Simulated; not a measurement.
# BH₃Cl (doublet): SPW92, PBE, r2SCAN, PBE0 over a scan of the distance Cl1–H2 along a hydrogen transfer, cc-pVDZ, part 2 of 4

Gaussian basis; cc-pVDZ, all electrons in the functionals. The steps go on from the part before.

## Step 14: PBE, 1.369 Å

The input, in.yaml:

```yaml
crystal:
  periodic: [false, false, false]
  atoms:
    - {symbol: Cl, position_ang: [-0.767873, 0.000000, 0.000000]}
    - {symbol: H, position_ang: [0.601127, 0.000000, 0.000000]}
    - {symbol: B, position_ang: [1.995127, 0.000000, 0.000000]}
    - {symbol: H, position_ang: [2.504200, 0.000000, 1.077008]}
    - {symbol: H, position_ang: [2.504201, 0.000000, -1.077008]}
basis:
  gaussian: {orbitals: cc-pVDZ}
magnetization: {spin_polarized: true, initial_magnetization: 1}
hamiltonian: {xc: {name: PBE}}
output: {orbitals: {seedname: orbitals}}
```

The run is started by

```console
$ dft run in.yaml --threads 1 --pin off --events-out ev --progress --plain --max-ram 2393MiB
```

Standard output, shortened:

```text
Functional definition: PBE
  name "PBE"
  cite "Perdew, Burke & Ernzerhof, Phys. Rev. Lett. 77, 3865 (1996) doi:10.1103/PhysRevLett.77.3865"
  parent pbe
[...]
592 factors; their error is unknown
[...]
mean field -13238.23785627 eV, -486.4962680178 hartree, gradient 1.2e-5 eV, S^2 0.752216; 3 other end points of the search recorded, 0 dependent functions left out
reference -13238.23788409 eV, -486.4962690402 hartree; 13, 12 occupied and 34, 35 virtual orbitals, 592 factors
Total energy: -13238.23788409 eV, -486.4962690402 hartree
```

Wall time 2.2 s (1 thread of Arm Neoverse V1, shared host).

From the report: ⟨S²⟩ of the determinant 0.752 (pure doublet: 0.75).

From 1.279 Å: -5.3 kcal/mol.

## Step 15: PBE, 1.413 Å

The input, in.yaml:

```yaml
crystal:
  periodic: [false, false, false]
  atoms:
    - {symbol: Cl, position_ang: [-0.768772, 0.000000, 0.000000]}
    - {symbol: H, position_ang: [0.644228, 0.000000, 0.000000]}
    - {symbol: B, position_ang: [1.994228, 0.000000, 0.000000]}
    - {symbol: H, position_ang: [2.503301, 0.000000, 1.077008]}
    - {symbol: H, position_ang: [2.503301, 0.000000, -1.077008]}
basis:
  gaussian: {orbitals: cc-pVDZ}
magnetization: {spin_polarized: true, initial_magnetization: 1}
hamiltonian: {xc: {name: PBE}}
output: {orbitals: {seedname: orbitals}}
```

Launched as before.

Standard output, shortened:

```text
Functional definition: PBE
  name "PBE"
  cite "Perdew, Burke & Ernzerhof, Phys. Rev. Lett. 77, 3865 (1996) doi:10.1103/PhysRevLett.77.3865"
  parent pbe
[...]
592 factors; their error is unknown
[...]
mean field -13238.30070117 eV, -486.4985775255 hartree, gradient 1.2e-5 eV, S^2 0.752138; 3 other end points of the search recorded, 0 dependent functions left out
reference -13238.30072891 eV, -486.4985785450 hartree; 13, 12 occupied and 34, 35 virtual orbitals, 592 factors
Total energy: -13238.30072891 eV, -486.4985785450 hartree
```

Run time: 2.2 s. Hardware: 1 thread of Arm Neoverse V1, shared host.

From the report: ⟨S²⟩ of the determinant 0.752 (pure doublet: 0.75).

From 1.279 Å: -6.8 kcal/mol.

## Step 16: PBE, 1.458 Å

The input, in.yaml:

```yaml
crystal:
  periodic: [false, false, false]
  atoms:
    - {symbol: Cl, position_ang: [-0.769693, 0.000000, 0.000000]}
    - {symbol: H, position_ang: [0.688307, 0.000000, 0.000000]}
    - {symbol: B, position_ang: [1.993307, 0.000000, 0.000000]}
    - {symbol: H, position_ang: [2.502380, 0.000000, 1.077008]}
    - {symbol: H, position_ang: [2.502380, 0.000000, -1.077008]}
basis:
  gaussian: {orbitals: cc-pVDZ}
magnetization: {spin_polarized: true, initial_magnetization: 1}
hamiltonian: {xc: {name: PBE}}
output: {orbitals: {seedname: orbitals}}
```

The command is unchanged.

Standard output, shortened:

```text
Functional definition: PBE
  name "PBE"
  cite "Perdew, Burke & Ernzerhof, Phys. Rev. Lett. 77, 3865 (1996) doi:10.1103/PhysRevLett.77.3865"
  parent pbe
[...]
592 factors; their error is unknown
[...]
mean field -13238.33688026 eV, -486.4999070826 hartree, gradient 1.2e-5 eV, S^2 0.752031; 3 other end points of the search recorded, 0 dependent functions left out
reference -13238.33690791 eV, -486.4999080987 hartree; 13, 12 occupied and 34, 35 virtual orbitals, 592 factors
Total energy: -13238.33690791 eV, -486.4999080987 hartree
```

Wall time 2.1 s (1 thread of Arm Neoverse V1, shared host).

From the report: ⟨S²⟩ of the determinant 0.752 (pure doublet: 0.75).

From 1.279 Å: -7.6 kcal/mol.

## Step 17: PBE, 1.503 Å

The input, in.yaml:

```yaml
crystal:
  periodic: [false, false, false]
  atoms:
    - {symbol: Cl, position_ang: [-0.770613, 0.000000, 0.000000]}
    - {symbol: H, position_ang: [0.732387, 0.000000, 0.000000]}
    - {symbol: B, position_ang: [1.992387, 0.000000, 0.000000]}
    - {symbol: H, position_ang: [2.501460, 0.000000, 1.077008]}
    - {symbol: H, position_ang: [2.501460, 0.000000, -1.077008]}
basis:
  gaussian: {orbitals: cc-pVDZ}
magnetization: {spin_polarized: true, initial_magnetization: 1}
hamiltonian: {xc: {name: PBE}}
output: {orbitals: {seedname: orbitals}}
```

Launched as before.

Standard output, shortened:

```text
Functional definition: PBE
  name "PBE"
  cite "Perdew, Burke & Ernzerhof, Phys. Rev. Lett. 77, 3865 (1996) doi:10.1103/PhysRevLett.77.3865"
  parent pbe
[...]
592 factors; their error is unknown
[...]
mean field -13238.34371384 eV, -486.5001582120 hartree, gradient 1.2e-5 eV, S^2 0.751910; 0 other end points of the search recorded, 0 dependent functions left out
reference -13238.34374140 eV, -486.5001592249 hartree; 13, 12 occupied and 34, 35 virtual orbitals, 592 factors
Total energy: -13238.34374140 eV, -486.5001592249 hartree
```

Wall time 1.1 s (1 thread of Arm Neoverse V1, shared host).

From the report: ⟨S²⟩ of the determinant 0.752 (pure doublet: 0.75).

From 1.279 Å: -7.8 kcal/mol.

## Step 18: PBE, 1.548 Å

The input, in.yaml:

```yaml
crystal:
  periodic: [false, false, false]
  atoms:
    - {symbol: Cl, position_ang: [-0.771533, 0.000000, 0.000000]}
    - {symbol: H, position_ang: [0.776467, 0.000000, 0.000000]}
    - {symbol: B, position_ang: [1.991467, 0.000000, 0.000000]}
    - {symbol: H, position_ang: [2.500540, 0.000000, 1.077008]}
    - {symbol: H, position_ang: [2.500540, 0.000000, -1.077008]}
basis:
  gaussian: {orbitals: cc-pVDZ}
magnetization: {spin_polarized: true, initial_magnetization: 1}
hamiltonian: {xc: {name: PBE}}
output: {orbitals: {seedname: orbitals}}
```

Launched as before.

Standard output, shortened:

```text
Functional definition: PBE
  name "PBE"
  cite "Perdew, Burke & Ernzerhof, Phys. Rev. Lett. 77, 3865 (1996) doi:10.1103/PhysRevLett.77.3865"
  parent pbe
[...]
592 factors; their error is unknown
[...]
mean field -13238.31670483 eV, -486.4991656491 hartree, gradient 1.2e-5 eV, S^2 0.751790; 0 other end points of the search recorded, 0 dependent functions left out
reference -13238.31673231 eV, -486.4991666589 hartree; 13, 12 occupied and 34, 35 virtual orbitals, 592 factors
Total energy: -13238.31673231 eV, -486.4991666589 hartree
```

It took 1.1 s on 1 thread of Arm Neoverse V1, shared host.

From the report: ⟨S²⟩ of the determinant 0.752 (pure doublet: 0.75).

From 1.279 Å: -7.1 kcal/mol.

## Step 19: PBE, 1.593 Å

The input, in.yaml:

```yaml
crystal:
  periodic: [false, false, false]
  atoms:
    - {symbol: Cl, position_ang: [-0.772453, 0.000000, 0.000000]}
    - {symbol: H, position_ang: [0.820547, 0.000000, 0.000000]}
    - {symbol: B, position_ang: [1.990547, 0.000000, 0.000000]}
    - {symbol: H, position_ang: [2.499620, 0.000000, 1.077008]}
    - {symbol: H, position_ang: [2.499620, 0.000000, -1.077008]}
basis:
  gaussian: {orbitals: cc-pVDZ}
magnetization: {spin_polarized: true, initial_magnetization: 1}
hamiltonian: {xc: {name: PBE}}
output: {orbitals: {seedname: orbitals}}
```

The command is unchanged.

Standard output, shortened:

```text
Functional definition: PBE
  name "PBE"
  cite "Perdew, Burke & Ernzerhof, Phys. Rev. Lett. 77, 3865 (1996) doi:10.1103/PhysRevLett.77.3865"
  parent pbe
[...]
592 factors; their error is unknown
[...]
mean field -13238.24811505 eV, -486.4966450212 hartree, gradient 1.4e-5 eV, S^2 0.751682; 0 other end points of the search recorded, 0 dependent functions left out
reference -13238.24814245 eV, -486.4966460282 hartree; 13, 12 occupied and 34, 35 virtual orbitals, 592 factors
Total energy: -13238.24814245 eV, -486.4966460282 hartree
```

Run time: 1.3 s. Hardware: 1 thread of Arm Neoverse V1, shared host.

From the report: ⟨S²⟩ of the determinant 0.752 (pure doublet: 0.75).

From 1.279 Å: -5.5 kcal/mol.

## Step 20: r2SCAN, 1.189 Å

The input, in.yaml:

```yaml
crystal:
  periodic: [false, false, false]
  atoms:
    - {symbol: Cl, position_ang: [-0.764192, 0.000000, 0.000000]}
    - {symbol: H, position_ang: [0.424808, 0.000000, 0.000000]}
    - {symbol: B, position_ang: [1.998808, 0.000000, 0.000000]}
    - {symbol: H, position_ang: [2.507882, 0.000000, 1.077008]}
    - {symbol: H, position_ang: [2.507882, 0.000000, -1.077008]}
basis:
  gaussian: {orbitals: cc-pVDZ}
magnetization: {spin_polarized: true, initial_magnetization: 1}
hamiltonian: {xc: {name: r2SCAN}}
```

The command is unchanged.

Standard output, shortened:

```text
Functional definition: r2SCAN
  name "r2SCAN"
  cite "Furness, Kaplan, Ning, Perdew & Sun, J. Phys. Chem. Lett. 11, 8208 (2020) doi:10.1021/acs.jpclett.0c02405"
  cite "Furness, Kaplan, Ning, Perdew & Sun, J. Phys. Chem. Lett. 11, 9248 (2020) doi:10.1021/acs.jpclett.0c03077"
  parent r2scan
[...]
592 factors; their error is unknown
[...]
mean field -13242.84065733 eV, -486.6654178371 hartree, gradient 1.6e-5 eV, S^2 0.754288; 1 other end points of the search recorded, 0 dependent functions left out
reference -13242.84066592 eV, -486.6654181528 hartree; 13, 12 occupied and 34, 35 virtual orbitals, 592 factors
Total energy: -13242.84066592 eV, -486.6654181528 hartree
```

It took 2.9 s on 1 thread of Arm Neoverse V1, shared host.

From the report: ⟨S²⟩ of the determinant 0.754 (pure doublet: 0.75).

## Step 21: r2SCAN, 1.279 Å

The input, in.yaml:

```yaml
crystal:
  periodic: [false, false, false]
  atoms:
    - {symbol: Cl, position_ang: [-0.766028, 0.000000, 0.000000]}
    - {symbol: H, position_ang: [0.512772, 0.000000, 0.000000]}
    - {symbol: B, position_ang: [1.996972, 0.000000, 0.000000]}
    - {symbol: H, position_ang: [2.506045, 0.000000, 1.077008]}
    - {symbol: H, position_ang: [2.506045, 0.000000, -1.077008]}
basis:
  gaussian: {orbitals: cc-pVDZ}
magnetization: {spin_polarized: true, initial_magnetization: 1}
hamiltonian: {xc: {name: r2SCAN}}
```

Same command.

Standard output, shortened:

```text
Functional definition: r2SCAN
  name "r2SCAN"
  cite "Furness, Kaplan, Ning, Perdew & Sun, J. Phys. Chem. Lett. 11, 8208 (2020) doi:10.1021/acs.jpclett.0c02405"
  cite "Furness, Kaplan, Ning, Perdew & Sun, J. Phys. Chem. Lett. 11, 9248 (2020) doi:10.1021/acs.jpclett.0c03077"
  parent r2scan
[...]
592 factors; their error is unknown
[...]
mean field -13243.24401405 eV, -486.6802409230 hartree, gradient 2.1e-5 eV, S^2 0.754526; 1 other end points of the search recorded, 0 dependent functions left out
reference -13243.24402257 eV, -486.6802412362 hartree; 13, 12 occupied and 34, 35 virtual orbitals, 592 factors
Total energy: -13243.24402257 eV, -486.6802412362 hartree
```

Run time: 3.2 s. Hardware: 1 thread of Arm Neoverse V1, shared host.

From the report: ⟨S²⟩ of the determinant 0.755 (pure doublet: 0.75).

## Step 22: r2SCAN, 1.324 Å

The input, in.yaml:

```yaml
crystal:
  periodic: [false, false, false]
  atoms:
    - {symbol: Cl, position_ang: [-0.766952, 0.000000, 0.000000]}
    - {symbol: H, position_ang: [0.557048, 0.000000, 0.000000]}
    - {symbol: B, position_ang: [1.996048, 0.000000, 0.000000]}
    - {symbol: H, position_ang: [2.505121, 0.000000, 1.077008]}
    - {symbol: H, position_ang: [2.505121, 0.000000, -1.077008]}
basis:
  gaussian: {orbitals: cc-pVDZ}
magnetization: {spin_polarized: true, initial_magnetization: 1}
hamiltonian: {xc: {name: r2SCAN}}
output: {forces: true}
```

Launched as before.

Standard output:

```text
Functional definition: r2SCAN
  name "r2SCAN"
  cite "Furness, Kaplan, Ning, Perdew & Sun, J. Phys. Chem. Lett. 11, 8208 (2020) doi:10.1021/acs.jpclett.0c02405"
  cite "Furness, Kaplan, Ning, Perdew & Sun, J. Phys. Chem. Lett. 11, 9248 (2020) doi:10.1021/acs.jpclett.0c03077"
  parent r2scan
  parameter k0 = 0.174
  parameter k1 = 0.065
  parameter a1 = 4.9479
  exchange = r2scan_x(k0 = k0, k1 = k1, a1 = a1)
  correlation = r2scan_c
592 factors; their error is unknown
mean field evaluation 1: about -13242.8546 eV, gradient 8.1e0 eV
mean field evaluation 2: about -13243.2137 eV, gradient 5.2e0 eV
mean field evaluation 4: about -13243.3955 eV, gradient 6.5e-1 eV
mean field evaluation 8: about -13243.3629 eV, gradient 8.4e-2 eV
mean field evaluation 16: about -13242.2972 eV, gradient 6.7e0 eV
mean field -13243.36299180 eV, -486.6846132749 hartree, gradient 2.5e-5 eV, S^2 0.754590; 1 other end points of the search recorded, 0 dependent functions left out
the calculation of the forces begins
reference -13243.36300028 eV, -486.6846135866 hartree; 13, 12 occupied and 34, 35 virtual orbitals, 592 factors
Total energy: -13243.36300028 eV, -486.6846135866 hartree
Atom 0 at    -0.766952     0.000000     0.000000 Å, force    -3.347035    -0.000000    -0.000000 eV/Å
Atom 1 at     0.557048     0.000000     0.000000 Å, force     2.191092     0.000000    -0.000000 eV/Å
Atom 2 at     1.996048     0.000000     0.000000 Å, force     1.036160     0.000000     0.000000 eV/Å
Atom 3 at     2.505121     0.000000     1.077008 Å, force     0.059891    -0.000000     0.216783 eV/Å
Atom 4 at     2.505121     0.000000    -1.077008 Å, force     0.059891    -0.000000    -0.216783 eV/Å
Dipole moment:     0.515662     0.000000    -0.000000 e Å
```

Wall time 3.3 s (1 thread of Arm Neoverse V1, shared host).

From the report: ⟨S²⟩ of the determinant 0.755 (pure doublet: 0.75).

From 1.279 Å: -2.7 kcal/mol.

## Step 23: r2SCAN, 1.369 Å

The input, in.yaml:

```yaml
crystal:
  periodic: [false, false, false]
  atoms:
    - {symbol: Cl, position_ang: [-0.767873, 0.000000, 0.000000]}
    - {symbol: H, position_ang: [0.601127, 0.000000, 0.000000]}
    - {symbol: B, position_ang: [1.995127, 0.000000, 0.000000]}
    - {symbol: H, position_ang: [2.504200, 0.000000, 1.077008]}
    - {symbol: H, position_ang: [2.504201, 0.000000, -1.077008]}
basis:
  gaussian: {orbitals: cc-pVDZ}
magnetization: {spin_polarized: true, initial_magnetization: 1}
hamiltonian: {xc: {name: r2SCAN}}
```

Launched as before.

Standard output, shortened:

```text
Functional definition: r2SCAN
  name "r2SCAN"
  cite "Furness, Kaplan, Ning, Perdew & Sun, J. Phys. Chem. Lett. 11, 8208 (2020) doi:10.1021/acs.jpclett.0c02405"
  cite "Furness, Kaplan, Ning, Perdew & Sun, J. Phys. Chem. Lett. 11, 9248 (2020) doi:10.1021/acs.jpclett.0c03077"
  parent r2scan
[...]
592 factors; their error is unknown
[...]
mean field -13243.44545250 eV, -486.6876436496 hartree, gradient 2.5e-5 eV, S^2 0.754594; 0 other end points of the search recorded, 0 dependent functions left out
reference -13243.44546094 eV, -486.6876439597 hartree; 13, 12 occupied and 34, 35 virtual orbitals, 592 factors
Total energy: -13243.44546094 eV, -486.6876439597 hartree
```

Run time: 2.9 s. Hardware: 1 thread of Arm Neoverse V1, shared host.

From the report: ⟨S²⟩ of the determinant 0.755 (pure doublet: 0.75).

From 1.279 Å: -4.6 kcal/mol.

## Step 24: r2SCAN, 1.413 Å

The input, in.yaml:

```yaml
crystal:
  periodic: [false, false, false]
  atoms:
    - {symbol: Cl, position_ang: [-0.768772, 0.000000, 0.000000]}
    - {symbol: H, position_ang: [0.644228, 0.000000, 0.000000]}
    - {symbol: B, position_ang: [1.994228, 0.000000, 0.000000]}
    - {symbol: H, position_ang: [2.503301, 0.000000, 1.077008]}
    - {symbol: H, position_ang: [2.503301, 0.000000, -1.077008]}
basis:
  gaussian: {orbitals: cc-pVDZ}
magnetization: {spin_polarized: true, initial_magnetization: 1}
hamiltonian: {xc: {name: r2SCAN}}
```

Launched as before.

Standard output, shortened:

```text
Functional definition: r2SCAN
  name "r2SCAN"
  cite "Furness, Kaplan, Ning, Perdew & Sun, J. Phys. Chem. Lett. 11, 8208 (2020) doi:10.1021/acs.jpclett.0c02405"
  cite "Furness, Kaplan, Ning, Perdew & Sun, J. Phys. Chem. Lett. 11, 9248 (2020) doi:10.1021/acs.jpclett.0c03077"
  parent r2scan
[...]
592 factors; their error is unknown
[...]
mean field -13243.49941562 eV, -486.6896267576 hartree, gradient 2.4e-5 eV, S^2 0.754543; 0 other end points of the search recorded, 0 dependent functions left out
reference -13243.49942401 eV, -486.6896270660 hartree; 13, 12 occupied and 34, 35 virtual orbitals, 592 factors
Total energy: -13243.49942401 eV, -486.6896270660 hartree
```

Run time: 3 s. Hardware: 1 thread of Arm Neoverse V1, shared host.

From the report: ⟨S²⟩ of the determinant 0.755 (pure doublet: 0.75).

From 1.279 Å: -5.9 kcal/mol.

## Step 25: r2SCAN, 1.458 Å

The input, in.yaml:

```yaml
crystal:
  periodic: [false, false, false]
  atoms:
    - {symbol: Cl, position_ang: [-0.769693, 0.000000, 0.000000]}
    - {symbol: H, position_ang: [0.688307, 0.000000, 0.000000]}
    - {symbol: B, position_ang: [1.993307, 0.000000, 0.000000]}
    - {symbol: H, position_ang: [2.502380, 0.000000, 1.077008]}
    - {symbol: H, position_ang: [2.502380, 0.000000, -1.077008]}
basis:
  gaussian: {orbitals: cc-pVDZ}
magnetization: {spin_polarized: true, initial_magnetization: 1}
hamiltonian: {xc: {name: r2SCAN}}
```

Same command.

Standard output, shortened:

```text
Functional definition: r2SCAN
  name "r2SCAN"
  cite "Furness, Kaplan, Ning, Perdew & Sun, J. Phys. Chem. Lett. 11, 8208 (2020) doi:10.1021/acs.jpclett.0c02405"
  cite "Furness, Kaplan, Ning, Perdew & Sun, J. Phys. Chem. Lett. 11, 9248 (2020) doi:10.1021/acs.jpclett.0c03077"
  parent r2scan
[...]
592 factors; their error is unknown
[...]
mean field -13243.53073389 eV, -486.6907776829 hartree, gradient 2.3e-5 eV, S^2 0.754448; 0 other end points of the search recorded, 0 dependent functions left out
reference -13243.53074224 eV, -486.6907779898 hartree; 13, 12 occupied and 34, 35 virtual orbitals, 592 factors
Total energy: -13243.53074224 eV, -486.6907779898 hartree
```

Run time: 3 s. Hardware: 1 thread of Arm Neoverse V1, shared host.

From the report: ⟨S²⟩ of the determinant 0.754 (pure doublet: 0.75).

From 1.279 Å: -6.6 kcal/mol.

[end of part 2 of 4]
